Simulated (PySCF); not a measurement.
PySCF input (TPSSh/def2-TZVPD):

```python
from pyscf import gto, scf, dft

mol = gto.M(
    atom='''
    Si   -0.00000000   -0.00000000   -0.55379892
    O     0.00000000    0.00000000    0.96914810
    ''',
    basis='def2-tzvpd',
    charge=1,
    spin=1,
    symmetry='C2v',
    verbose=4,
)

mf = dft.UKS(mol, xc='tpssh').density_fit(auxbasis='def2-universal-jkfit')
mf.grids.level = 3
mf.conv_tol = 1e-9
mf.max_cycle = 100
mf.max_memory = 1500
mf.kernel()
if not mf.converged:
    mf = mf.newton()
    mf.kernel(mf.make_rdm1())
mf.analyze()
```

Output:

```
PySCF version 2.14.0

[INPUT] verbose = 4
[INPUT] num. atoms = 2
[INPUT] num. electrons = 21
[INPUT] charge = 1
[INPUT] spin (= nelec alpha-beta = 2S) = 1
[INPUT] symmetry C2v subgroup None
[INPUT] Mole.unit = angstrom
[INPUT] Symbol           X                Y                Z      unit          X                Y                Z       unit  Magmom
[INPUT]  1 Si     0.000000000000   0.000000000000  -0.553798920000 AA    0.000000000000   0.000000000000  -1.046528286880 Bohr   0.0
[INPUT]  2 O      0.000000000000   0.000000000000   0.969148100000 AA    0.000000000000   0.000000000000   1.831424483143 Bohr   0.0

nuclear repulsion = 38.9165524766843
point group symmetry = Coov, use subgroup C2v
symmetry origin: [ 0.00000000e+00  0.00000000e+00 -6.87173131e-09]
symmetry axis x: [1. 0. 0.]
symmetry axis y: [0. 1. 0.]
symmetry axis z: [0. 0. 1.]
num. orbitals of irrep A1 = 37
num. orbitals of irrep A2 = 8
num. orbitals of irrep B1 = 19
num. orbitals of irrep B2 = 19
number of shells = 29
number of NR pGTOs = 124
number of NR cGTOs = 83
basis = def2-tzvpd
ecp = {}

******** <class 'pyscf.df.df_jk.DFSymAdaptedUKS'> ********
method = DFSymAdaptedUKS
initial guess = minao
damping factor = 0
level_shift factor = 0
DIIS = <class 'pyscf.scf.diis.CDIIS'>
diis_start_cycle = 1
diis_space = 8
diis_damp = 0
SCF conv_tol = 1e-09
SCF conv_tol_grad = None
SCF max_cycles = 100
direct_scf = False
number electrons alpha = 11  beta = 10
XC library pyscf.dft.libxc version 7.1.2
    S. Lehtola, C. Steigemann, M. J. T. Oliveira, and M. A. L. Marques,  SoftwareX 7, 1–5 (2018)
XC functionals = tpssh
    V. N. Staroverov, G. E. Scuseria, J. Tao, and J. P. Perdew,  J. Chem. Phys. 119, 12129 (2003)
radial grids:
    Treutler-Ahlrichs [JCP 102, 346 (1995); DOI:10.1063/1.469408] (M4) radial grids

becke partition: Becke, JCP 88, 2547 (1988); DOI:10.1063/1.454033
pruning grids: <function nwchem_prune>
grids dens level: 3
symmetrized grids: C2v
atomic radii adjust function: <function treutler_atomic_radii_adjust>
small_rho_cutoff = 0
Freeze 0 electrons in irreps []
    21 free electrons in irreps A1 A2 B1 B2
Set gradient conv threshold to 3.16228e-05
tot grids = 33264
[...]
beta  HOMO (B1) = -0.623048663679924  LUMO (A1) = -0.534174292462644
  HOMO = -0.62304866368  LUMO = -0.534174292463  gap/eV = 2.41839
Extra cycle  E= -364.357921872125  delta_E= 5.36e-11  |g|= 1.16e-05  |ddm|= 9.65e-06
converged SCF energy = -364.357921872125  <S^2> = 0.75946986  2S+1 = 2.0094476
**** SCF Summaries ****
Total Energy =                        -364.357921872124848
Nuclear Repulsion Energy =              38.916552476684323
One-electron Energy =                 -574.860571876515110
Two-electron Energy =                  171.586097527705931
Two-electron Coulomb Energy =          200.746092195553103
DFT Exchange-Correlation Energy =      -29.159994667847187
HOMO-LUMO gap [eV] =                     2.418394822478175
Wave-function symmetry = A1
alpha occupancy for each irrep:     A1   A2   B1   B2
                                     7    0    2    2
beta  occupancy for each irrep:     A1   A2   B1   B2
                                     6    0    2    2
**** MO energy ****
alpha MO #1 (A1 #1), energy= -66.3991437638647 occ= 1
alpha MO #2 (A1 #2), energy= -19.3990707702763 occ= 1
alpha MO #3 (A1 #3), energy= -5.61991119413167 occ= 1
alpha MO #4 (B1 #1), energy= -3.96745771615184 occ= 1
alpha MO #5 (B2 #1), energy= -3.96745771615183 occ= 1
alpha MO #6 (A1 #4), energy= -3.96680047970078 occ= 1
alpha MO #7 (A1 #5), energy= -1.26464242562108 occ= 1
alpha MO #8 (A1 #6), energy= -0.768819829896451 occ= 1
alpha MO #9 (A1 #7), energy= -0.64684917581171 occ= 1
alpha MO #10 (B1 #2), energy= -0.632933420680723 occ= 1
alpha MO #11 (B2 #2), energy= -0.632933420680722 occ= 1
alpha MO #12 (B1 #3), energy= -0.38435628455392 occ= 0
alpha MO #13 (B2 #3), energy= -0.38435628455392 occ= 0
alpha MO #14 (A1 #8), energy= -0.25636949410859 occ= 0
alpha MO #15 (A1 #9), energy= -0.149440979087232 occ= 0
alpha MO #16 (A2 #1), energy= -0.120428601661199 occ= 0
alpha MO #17 (A1 #10), energy= -0.120428379983046 occ= 0
alpha MO #18 (B1 #4), energy= -0.0790263327050535 occ= 0
alpha MO #19 (B2 #4), energy= -0.0790263327050562 occ= 0
alpha MO #20 (A1 #11), energy= -0.0701882966824667 occ= 0
alpha MO #21 (B1 #5), energy= -0.0680900053821532 occ= 0
alpha MO #22 (B2 #5), energy= -0.0680900053821496 occ= 0
alpha MO #23 (A1 #12), energy= -0.0268712852003216 occ= 0
alpha MO #24 (A1 #13), energy= 0.0444035046464935 occ= 0
alpha MO #25 (B1 #6), energy= 0.053481123406395 occ= 0
alpha MO #26 (B2 #6), energy= 0.0534811234063977 occ= 0
alpha MO #27 (A2 #2), energy= 0.0687816559790909 occ= 0
alpha MO #28 (A1 #14), energy= 0.0687821347351607 occ= 0
alpha MO #29 (A1 #15), energy= 0.0698618668447523 occ= 0
alpha MO #30 (B1 #7), energy= 0.122067677385532 occ= 0
alpha MO #31 (B2 #7), energy= 0.12206767738553 occ= 0
alpha MO #32 (A1 #16), energy= 0.189067182893285 occ= 0
alpha MO #33 (A1 #17), energy= 0.21013951997902 occ= 0
alpha MO #34 (A2 #3), energy= 0.210139555317871 occ= 0
alpha MO #35 (B1 #8), energy= 0.311148383962463 occ= 0
alpha MO #36 (B2 #8), energy= 0.311148383962464 occ= 0
alpha MO #37 (A1 #18), energy= 0.336691484878507 occ= 0
alpha MO #38 (A1 #19), energy= 0.395711659521361 occ= 0
alpha MO #39 (B1 #9), energy= 0.495851472179194 occ= 0
alpha MO #40 (B2 #9), energy= 0.495851472179199 occ= 0
alpha MO #41 (A1 #20), energy= 0.572212312114175 occ= 0
alpha MO #42 (A1 #21), energy= 0.685363635009224 occ= 0
alpha MO #43 (B1 #10), energy= 0.694308044870805 occ= 0
alpha MO #44 (B2 #10), energy= 0.694308044870807 occ= 0
alpha MO #45 (B1 #11), energy= 0.716880348261038 occ= 0
alpha MO #46 (B2 #11), energy= 0.71688034826104 occ= 0
alpha MO #47 (A2 #4), energy= 0.736213645967703 occ= 0
alpha MO #48 (A1 #22), energy= 0.73621610300728 occ= 0
alpha MO #49 (A1 #23), energy= 0.800759007523569 occ= 0
alpha MO #50 (A2 #5), energy= 0.800760756653623 occ= 0
alpha MO #51 (A1 #24), energy= 0.813101664715181 occ= 0
alpha MO #52 (B1 #12), energy= 0.897056621532419 occ= 0
alpha MO #53 (B2 #12), energy= 0.897056621532415 occ= 0
alpha MO #54 (A1 #25), energy= 1.11668289475773 occ= 0
alpha MO #55 (B1 #13), energy= 1.17423119520135 occ= 0
alpha MO #56 (B2 #13), energy= 1.17423119520133 occ= 0
alpha MO #57 (A1 #26), energy= 1.32178757482031 occ= 0
alpha MO #58 (A2 #6), energy= 1.46408466774754 occ= 0
alpha MO #59 (A1 #27), energy= 1.4640850725502 occ= 0
alpha MO #60 (B1 #14), energy= 1.7786856111248 occ= 0
alpha MO #61 (B2 #14), energy= 1.77868561112479 occ= 0
alpha MO #62 (A1 #28), energy= 1.98925183300221 occ= 0
alpha MO #63 (B1 #15), energy= 2.47203842608167 occ= 0
alpha MO #64 (B2 #15), energy= 2.47203842608169 occ= 0
alpha MO #65 (A1 #29), energy= 2.71443447582259 occ= 0
alpha MO #66 (A1 #30), energy= 3.36738334513429 occ= 0
alpha MO #67 (B1 #16), energy= 4.87192097483835 occ= 0
alpha MO #68 (B2 #16), energy= 4.87192097483836 occ= 0
alpha MO #69 (A2 #7), energy= 4.90959797727918 occ= 0
alpha MO #70 (A1 #31), energy= 4.90960304861382 occ= 0
alpha MO #71 (B1 #17), energy= 4.97428151192294 occ= 0
alpha MO #72 (B2 #17), energy= 4.97428151192293 occ= 0
alpha MO #73 (A1 #32), energy= 5.09679602152841 occ= 0
alpha MO #74 (B1 #18), energy= 5.7528914934521 occ= 0
alpha MO #75 (B2 #18), energy= 5.75289149345204 occ= 0
alpha MO #76 (A1 #33), energy= 6.07711795709757 occ= 0
alpha MO #77 (A2 #8), energy= 6.07718333442042 occ= 0
alpha MO #78 (A1 #34), energy= 6.15020783518526 occ= 0
alpha MO #79 (B1 #19), energy= 6.27147609424724 occ= 0
alpha MO #80 (B2 #19), energy= 6.27147609424724 occ= 0
alpha MO #81 (A1 #35), energy= 6.5628999780123 occ= 0
alpha MO #82 (A1 #36), energy= 10.3720630971294 occ= 0
alpha MO #83 (A1 #37), energy= 43.2916531962054 occ= 0
beta  MO #1 (A1 #1), energy= -66.3962567938489 occ= 1
beta  MO #2 (A1 #2), energy= -19.3841352737893 occ= 1
beta  MO #3 (A1 #3), energy= -5.61669868058502 occ= 1
beta  MO #4 (B1 #1), energy= -3.96554448633128 occ= 1
beta  MO #5 (B2 #1), energy= -3.96554448633128 occ= 1
beta  MO #6 (A1 #4), energy= -3.95886400842736 occ= 1
beta  MO #7 (A1 #5), energy= -1.22665221577013 occ= 1
beta  MO #8 (A1 #6), energy= -0.70146937563166 occ= 1
beta  MO #9 (B1 #2), energy= -0.623048663679924 occ= 1
beta  MO #10 (B2 #2), energy= -0.623048663679927 occ= 1
beta  MO #11 (A1 #7), energy= -0.534174292462644 occ= 0
beta  MO #12 (B1 #3), energy= -0.357356486344351 occ= 0
beta  MO #13 (B2 #3), energy= -0.357356486344352 occ= 0
beta  MO #14 (A1 #8), energy= -0.225694767926811 occ= 0
beta  MO #15 (A1 #9), energy= -0.138067033789962 occ= 0
beta  MO #16 (A2 #1), energy= -0.11338401640623 occ= 0
beta  MO #17 (A1 #10), energy= -0.113383863426198 occ= 0
beta  MO #18 (B1 #4), energy= -0.0725142570101376 occ= 0
beta  MO #19 (B2 #4), energy= -0.0725142570101394 occ= 0
```
